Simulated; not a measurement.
**PH₂+ (triplet): correlated methods under varied settings at scale of all distances = 2.384**

Aim: run PH₂+ (triplet) at one geometry under a spread of methods and options, and see what each costs and gives.

Program: an electronic-structure code, Gaussian basis. Level of theory: the settings change from run to run. These are calculated values, not measurements.

10 further runs of the same task are left out: 5 that didn't finish, 5 set aside as unsound or not needed.

## Step 1: What is computed

The geometry derives from a PBE0/def2-TZVP stationary point (not a proven minimum). All distances are scaled together.

3 atoms, charge 1, spin multiplicity 3.

Atoms are counted from 1 here; the program's logs count them from 0.

No contacts short enough for the rule that draws bonds.

## Step 2: CISDT/6-31++G**

Input file in.yaml:

```yaml
crystal:
  periodic: [false, false, false]
  atoms:
    - {symbol: P, position_ang: [0.000000, -0.099682, 0.000000]}
    - {symbol: H, position_ang: [0.000000, 1.531606, -2.955488]}
    - {symbol: H, position_ang: [0.000000, 1.531606, 2.955488]}
basis:
  gaussian: {orbitals: "6-31++G**"}
total_charge: 1
magnetization: {spin_polarized: false, initial_magnetization: 2}
correlation: {active_space: {ras: {orbitals: [2, 2, 26], electrons: 6, max_holes: 3, max_particles: 3}, fixed_orbitals: true}}
accuracy: high
```

Command:

```console
$ dft run in.yaml --threads 1 --pin off --events-out ev --progress --plain --max-ram 2393MiB
```

Log:

```text
Functional definition: HF
  name "HF"
  cite "Fock, Z. Phys. 61, 126 (1930) doi:10.1007/BF01340294"
  parent pbe
  exchange = exact_x
  correlation = 0
553 factors; integrals over basis functions are off by at most 2.9e-8 eV
mean field evaluation 1: about -9278.0802 eV, gradient 1.9e1 eV
mean field evaluation 2: about -9278.0817 eV, gradient 1.9e1 eV
mean field evaluation 4: about -9282.7917 eV, gradient 1.3e1 eV
mean field evaluation 8: about -9285.4850 eV, gradient 3.4e0 eV
mean field evaluation 16: about -9285.6298 eV, gradient 2.2e-2 eV
mean field evaluation 32: about -9278.0802 eV, gradient 1.9e1 eV
mean field evaluation 64: about -9285.7041 eV, gradient 3.0e-1 eV
mean field evaluation 96: about -9285.7186 eV, gradient 8.7e-1 eV
mean field evaluation 128: about -9285.6266 eV, gradient 9.1e-1 eV
mean field evaluation 160: about -9281.3259 eV, gradient 2.3e0 eV
mean field evaluation 192: about -9282.0368 eV, gradient 3.6e0 eV
mean field -9285.73566281 eV, -341.2444915106 hartree, gradient 3.5e-9 eV, S^2 2.000000; 14 other end points of the search recorded, 0 dependent functions left out
reference -9285.73566281 eV, -341.2444915106 hartree; 9, 7 occupied and 26, 28 virtual orbitals, 553 factors
state -9289.81093712 eV, -341.3942550793 hartree
Total energy: -9289.81093712 eV, -341.3942550793 hartree
```

Run time: 2.9 s. Hardware: 1 thread of Arm Neoverse V1, shared host.

From the report: 108,688 determinants.

## Step 3: BCCD(T) on ROHF/STO-3G

Input file in.yaml:

```yaml
crystal:
  periodic: [false, false, false]
  atoms:
    - {symbol: P, position_ang: [0.000000, -0.099682, 0.000000]}
    - {symbol: H, position_ang: [0.000000, 1.531606, -2.955488]}
    - {symbol: H, position_ang: [0.000000, 1.531606, 2.955488]}
basis:
  gaussian: {orbitals: STO-3G}
total_charge: 1
magnetization: {spin_polarized: false, initial_magnetization: 2}
correlation: {method: bccd_t, electrons: valence}
accuracy: high
```

Launched as before.

Log:

```text
Functional definition: HF
  name "HF"
  cite "Fock, Z. Phys. 61, 126 (1930) doi:10.1007/BF01340294"
  parent pbe
  exchange = exact_x
  correlation = 0
154 factors; integrals over basis functions are off by at most 3.9e-9 eV
mean field evaluation 1: about -9171.2094 eV, gradient 1.8e1 eV
mean field evaluation 2: about -9171.2098 eV, gradient 1.8e1 eV
mean field evaluation 4: about -9166.6610 eV, gradient 1.6e1 eV
mean field evaluation 8: about -9167.0593 eV, gradient 7.7e0 eV
mean field evaluation 16: about -9182.9525 eV, gradient 3.0e-9 eV
mean field evaluation 32: about -9182.9597 eV, gradient 1.2e-1 eV
mean field evaluation 64: about -9178.0173 eV, gradient 6.2e-4 eV
mean field evaluation 96: about -9182.8028 eV, gradient 4.5e0 eV
mean field evaluation 128: about -9182.9525 eV, gradient 3.8e-9 eV
mean field evaluation 160: about -9182.9136 eV, gradient 1.7e0 eV
mean field evaluation 192: about -9177.5382 eV, gradient 2.3e-2 eV
mean field evaluation 224: about -9182.9700 eV, gradient 3.3e-3 eV
mean field evaluation 256: about -9176.6368 eV, gradient 4.7e-2 eV
mean field evaluation 288: about -9175.9296 eV, gradient 3.8e-3 eV
mean field evaluation 320: about -9176.2814 eV, gradient 5.4e-3 eV
mean field evaluation 352: about -9175.6493 eV, gradient 2.7e-4 eV
mean field evaluation 384: about -9167.2216 eV, gradient 3.3e-5 eV
mean field evaluation 416: about -9182.2441 eV, gradient 4.3e0 eV
mean field -9182.97778107 eV, -337.4682090083 hartree, gradient 2.6e-8 eV, S^2 2.000000; 16 other end points of the search recorded, 0 dependent functions left out
[... 8 lines left out ...]
determinant -9182.97778107 eV, -337.4682090083 hartree, with singles and doubles -9184.04858757 eV, -337.5075604213 hartree
determinant -9182.97000663 eV, -337.4679233031 hartree, with singles and doubles -9183.84036024 eV, -337.4999082082 hartree
determinant -9182.95251150 eV, -337.4672803687 hartree, with singles and doubles -9183.86889943 eV, -337.5009570043 hartree
determinant -9179.87755456 eV, -337.3542777855 hartree, with singles and doubles -9184.28424988 eV, -337.5162208515 hartree
determinant -9179.87755434 eV, -337.3542777777 hartree, with singles and doubles -9184.28424398 eV, -337.5162206347 hartree
determinant -9178.01730971 eV, -337.2859150484 hartree, with singles and doubles -9183.26511827 eV, -337.4787684556 hartree
determinant -9182.97778107 eV, -337.4682090083 hartree, with singles and doubles -9184.07408418 eV, -337.5084974045 hartree
determinant -9182.97000663 eV, -337.4679233031 hartree, with singles and doubles -9184.06909607 eV, -337.5083140948 hartree
determinant -9182.95251150 eV, -337.4672803687 hartree, with singles and doubles -9184.05625438 eV, -337.5078421716 hartree
determinant -9179.87755456 eV, -337.3542777855 hartree, with singles and doubles -9185.80813050 eV, -337.5722224315 hartree
determinant -9179.87755434 eV, -337.3542777777 hartree, with singles and doubles -9185.81808604 eV, -337.5725882907 hartree
determinant -9179.07664424 eV, -337.3248448743 hartree, with singles and doubles -9184.42763204 eV, -337.5214900487 hartree
determinant -9179.07664424 eV, -337.3248448743 hartree, with singles and doubles -9185.82095247 eV, -337.5726936300 hartree
WARN: determinant -9179.87755456 eV, -337.3542777855 hartree, no triples
unrestricted determinant -9185.43134137 eV, -337.5583756865 hartree, S^2 2.9973
5 core orbitals not correlated: weight in the atoms' cores, before any rotation towards them, 1.000 or more for the frozen orbitals, at most 0.000 for the correlated occupied ones
[... 1 line left out ...]
second order -3.58841677 eV of doubles, -0.01400601 eV of singles
[... 299 lines left out ...]
the amplitudes didn't converge, or were refused; trying again from first-order amplitudes
[... 189 lines left out ...]
perturbative correction -0.00004885 eV, -0.0000017950 hartree
WARN: these amplitudes may be one of several solutions (largest doubles amplitude 0.48, level shift 12.54 eV)
Total energy: -9185.82110480 eV, -337.5726992281 hartree
```

Run time: 1.4 s. Hardware: 1 thread of Arm Neoverse V1, shared host.

From the report: correlation -5.9436 eV; largest double amplitude 0.48. The report flags that the cluster equations may have other roots.

## Step 4: MRCISD+Q(relaxed)(6,6)/cc-pVDZ

Changes to in.yaml since step 3:

```diff
@@ -7,6 +7,6 @@
 basis:
-  gaussian: {orbitals: STO-3G}
+  gaussian: {orbitals: cc-pVDZ}
 total_charge: 1
 magnetization: {spin_polarized: false, initial_magnetization: 2}
-correlation: {method: bccd_t, electrons: valence}
-accuracy: high
+correlation: {method: fic_mrcisd_q_relaxed, electrons: outside_noble_gas, active_space: {window: {electrons: 6, orbitals: 6}}}
+scf: {lower_state_search: off}
```

Same command.

Log (excerpt; [...] marks lines left out):

```text
Functional definition: HF
  name "HF"
  cite "Fock, Z. Phys. 61, 126 (1930) doi:10.1007/BF01340294"
  parent pbe
[...]
282 factors; integrals over basis functions are off by at most 2.2e-4 eV
[...]
mean field -9286.18174926 eV, -341.2608848852 hartree, gradient 1.9e-6 eV, S^2 2.000000; 0 other end points of the search recorded, 0 dependent functions left out
reference -9286.18174926 eV, -341.2608848852 hartree; 9, 7 occupied and 19, 21 virtual orbitals, 282 factors
state -9288.78183610 eV, -341.3564363144 hartree
contracted CI cycle   1: correlation 0.00000000 eV, 0.0000000000 hartree, residual 7.83e0 eV
contracted CI cycle   2: correlation -1.54065823 eV, -0.0566181458 hartree, residual 1.77e0 eV
contracted CI cycle   3: correlation -1.62634664 eV, -0.0597671367 hartree, residual 5.91e-1 eV
contracted CI cycle   4: correlation -1.63581443 eV, -0.0601150715 hartree, residual 3.04e-1 eV
[...]
contracted CI cycle  16: correlation -1.63962952 eV, -0.0602552734 hartree, residual 2.89e-3 eV
contracted CI cycle  17: correlation -1.63962999 eV, -0.0602552909 hartree, residual 3.20e-3 eV
contracted CI cycle  18: correlation -1.63963074 eV, -0.0602553184 hartree, residual 4.59e-3 eV
contracted CI cycle  19: correlation -1.63963214 eV, -0.0602553697 hartree, residual 4.94e-3 eV
contracted CI cycle  20: correlation -1.63963297 eV, -0.0602554003 hartree, residual 2.81e-3 eV
contracted CI cycle  21: correlation -1.63963326 eV, -0.0602554109 hartree, residual 1.69e-3 eV
contracted CI cycle  22: correlation -1.63963341 eV, -0.0602554164 hartree, residual 1.40e-3 eV
contracted CI cycle  23: correlation -1.63963349 eV, -0.0602554195 hartree, residual 8.40e-4 eV
state -9288.78183610 eV, -341.3564363144 hartree; corrected -9290.49881528 eV, -341.4195341353 hartree
Total energy: -9290.49881528 eV, -341.4195341353 hartree
Checks for a lower state left out: stability, starts, cluster_reference, orbital_swaps, neighbouring_geometries, increment
```

It took 1.4 s on 1 thread of Arm Neoverse V1, shared host.

From the report: 200 determinants; active occupations 1.97, 1.18, 1.00, 1.00, 0.82, 0.03.

## Step 5: CASCI(4,3)/STO-3G

Input file in.yaml:

```yaml
crystal:
  periodic: [false, false, false]
  atoms:
    - {symbol: P, position_ang: [0.000000, -0.099682, 0.000000]}
    - {symbol: H, position_ang: [0.000000, 1.531606, -2.955488]}
    - {symbol: H, position_ang: [0.000000, 1.531606, 2.955488]}
basis:
  gaussian: {orbitals: STO-3G}
total_charge: 1
magnetization: {spin_polarized: false, initial_magnetization: 2}
correlation: {active_space: {window: {electrons: 4, orbitals: 3}, fixed_orbitals: true, states: [{multiplicity: 3, weights: [1, 1, 0.5]}]}}
```

Same command.

Log (excerpt; [...] marks lines left out):

```text
Functional definition: HF
  name "HF"
  cite "Fock, Z. Phys. 61, 126 (1930) doi:10.1007/BF01340294"
  parent pbe
[...]
152 factors; integrals over basis functions are off by at most 2.7e-8 eV
[...]
mean field -9182.97778106 eV, -337.4682090082 hartree, gradient 4.6e-7 eV, S^2 2.000000; 15 other end points of the search recorded, 0 dependent functions left out
reference -9182.97778106 eV, -337.4682090082 hartree; 9, 7 occupied and 2, 4 virtual orbitals, 152 factors
state -9182.97778106 eV, -337.4682090082 hartree
state -9167.53963527 eV, -336.9008676145 hartree
state -9167.45057520 eV, -336.8975947176 hartree
Total energy: -9173.69708157 eV, -337.1271495926 hartree
```

Run time: 0.18 s. Hardware: 1 thread of Arm Neoverse V1, shared host.

From the report: 2 determinants; active occupations (of the averaged states) 1.40, 1.40, 1.20.

## Step 6: BCCD(T) on UHF/def2-mTZVP

Input file in.yaml:

```yaml
crystal:
  periodic: [false, false, false]
  atoms:
    - {symbol: P, position_ang: [0.000000, -0.099682, 0.000000]}
    - {symbol: H, position_ang: [0.000000, 1.531606, -2.955488]}
    - {symbol: H, position_ang: [0.000000, 1.531606, 2.955488]}
basis:
  gaussian: {orbitals: def2-mTZVP}
total_charge: 1
magnetization: {spin_polarized: true, initial_magnetization: 2}
correlation: {method: bccd_t, electrons: valence, diis_vectors: 2}
```

Launched as before.

Log (excerpt; [...] marks lines left out):

```text
Functional definition: HF
  name "HF"
  cite "Fock, Z. Phys. 61, 126 (1930) doi:10.1007/BF01340294"
  parent pbe
[...]
247 factors; integrals over basis functions are off by at most 4.5e-4 eV
[...]
mean field -9288.49754626 eV, -341.3459888553 hartree, gradient 2.1e-6 eV, S^2 2.997462; 36 other end points of the search recorded, 0 dependent functions left out
determinant -9288.49754626 eV, -341.3459888553 hartree, with singles and doubles -9290.37112018 eV, -341.4148414268 hartree
determinant -9288.42851779 eV, -341.3434521057 hartree, with singles and doubles -9290.29758128 eV, -341.4121389223 hartree
determinant -9288.42503474 eV, -341.3433241059 hartree, with singles and doubles -9290.29597146 eV, -341.4120797623 hartree
determinant -9287.98966136 eV, -341.3273244294 hartree, with singles and doubles -9289.92759300 eV, -341.3985421036 hartree
[...]
determinant -9287.95386358 eV, -341.3260088854 hartree, with singles and doubles -9289.90003267 eV, -341.3975292801 hartree
determinant -9287.89053429 eV, -341.3236815769 hartree, with singles and doubles -9289.84624440 eV, -341.3955525977 hartree
determinant -9287.88865831 eV, -341.3236126359 hartree, with singles and doubles -9289.84230826 eV, -341.3954079474 hartree
5 core orbitals not correlated: weight in the atoms' cores, before any rotation towards them, 1.000 or more for the frozen orbitals, at most 0.000 for the correlated occupied ones
reference -9288.49754626 eV, -341.3459888553 hartree; 4, 2 occupied and 19, 21 virtual orbitals, 247 factors
second order -1.35118558 eV of doubles, -0.00000000 eV of singles
cycle   1  -1.87299296 eV  change    9.0e-4 eV  update   1.5e-3
[...]
cycle  23  -1.87187228 eV  change    3.1e-7 eV  update   7.3e-6
perturbative correction -0.02816327 eV, -0.0010349812 hartree
Total energy: -9290.39758181 eV, -341.4158138740 hartree
```

Run time: 5.5 s. Hardware: 1 thread of Arm Neoverse V1, shared host.

From the report: ⟨S²⟩ of the determinant 2.997 (pure triplet: 2.00); correlation -1.9000 eV; largest double amplitude 0.10. The determinant is far from a pure spin state, so its energy mixes those of several spin states (harmless only where they are near-degenerate, as at dissociation).

## Step 7: CCSDT(Q) on UHF/cc-pVDZ

Changes to in.yaml since step 6:

```diff
@@ -7,5 +7,7 @@
 basis:
-  gaussian: {orbitals: def2-mTZVP}
+  gaussian: {orbitals: cc-pVDZ}
 total_charge: 1
 magnetization: {spin_polarized: true, initial_magnetization: 2}
-correlation: {method: bccd_t, electrons: valence, diis_vectors: 2}
+correlation: {method: ccsdt_q, electrons: outside_noble_gas}
+scf: {lower_state_search: off}
+output: {forces: true}
```

Launched as before.

Log (excerpt; [...] marks lines left out):

```text
Functional definition: HF
  name "HF"
  cite "Fock, Z. Phys. 61, 126 (1930) doi:10.1007/BF01340294"
  parent pbe
[...]
446 factors; integrals over basis functions are off by at most 1.3e-7 eV
[...]
mean field -9288.00343481 eV, -341.3278305945 hartree, gradient 2.4e-9 eV, S^2 3.019637; 1 other end points of the search recorded, 0 dependent functions left out
5 core orbitals not correlated: weight in the atoms' cores, before any rotation towards them, 1.000 or more for the frozen orbitals, at most 0.000 for the correlated occupied ones
reference -9288.00343481 eV, -341.3278305945 hartree; 4, 2 occupied and 19, 21 virtual orbitals, 446 factors
second order -1.18436112 eV of doubles, -0.00000000 eV of singles
cycle   1  -1.55869972 eV  change   -3.7e-1 eV  update   6.0e-2
[...]
cycle  80  -2.40472666 eV  change   5.5e-10 eV  update   4.5e-9
perturbative correction -0.04467558 eV, -0.0016417973 hartree
WARN: these amplitudes may be one of several solutions (largest doubles amplitude 0.86, level shift 0.00 eV)
[...]
Total energy: -9290.45283705 eV, -341.4178444666 hartree
Atom 0 at     0.000000    -0.099682     0.000000 Å, force     0.000000     0.092994    -0.000000 eV/Å
Atom 1 at     0.000000     1.531606    -2.955488 Å, force     0.000000    -0.046497     0.112174 eV/Å
Atom 2 at     0.000000     1.531606     2.955488 Å, force     0.000000    -0.046497    -0.112174 eV/Å
Dipole moment:     0.000000    -0.130597     0.000000 e Å
Checks for a lower state left out: starts, cluster_reference, orbital_swaps, neighbouring_geometries, increment
```

Wall time 31 s (1 thread of Arm Neoverse V1, shared host).

From the report: ⟨S²⟩ of the determinant 3.020 (pure triplet: 2.00); correlation -2.4494 eV; T1 0.034; largest double amplitude 0.86. The determinant is far from a pure spin state, so its energy mixes those of several spin states (harmless only where they are near-degenerate, as at dissociation). The report flags that the cluster equations may have other roots.

## Step 8: The runs in one table

Where basis and cores are those of an earlier FCI/cc-pVDZ run (-9290.4630 eV), and the state is the same kind, the miss against it is given. † marks a result that the program doubts.

```
                                     level         correlated  functions  energy (eV)  from FCI (meV)    time
                           CISDT/6-31++G**            valence         35   -9289.8109                   2.9 s
                  BCCD(T) on ROHF/STO-3G †            valence         11   -9185.8211                   1.4 s
            MRCISD+Q(relaxed)(6,6)/cc-pVDZ  outside noble gas         28   -9290.4988           -35.8   1.4 s
CASCI(4,3)/STO-3G (mean of several states)                            11   -9173.6971                  0.18 s
                 BCCD(T) on UHF/def2-mTZVP            valence         28   -9290.3976                   5.5 s
                 CCSDT(Q) on UHF/cc-pVDZ †  outside noble gas         28   -9290.4528            10.2    31 s
```

## Step 9: Results

```
quantity                                               value
    runs                                                   6
quickest  CASCI(4,3)/STO-3G (mean of several states), 0.18 s
 slowest                     CCSDT(Q) on UHF/cc-pVDZ †, 31 s
```

What this shows: Total energies in different bases, with other cores or another treatment of relativity can't be set against each other. CCSDT(Q) on UHF/cc-pVDZ † took 170 times as long as CASCI(4,3)/STO-3G (mean of several states); the jobs differ in more than the method. Among the correlated runs with a miss given, it spans -36 to +10 meV.
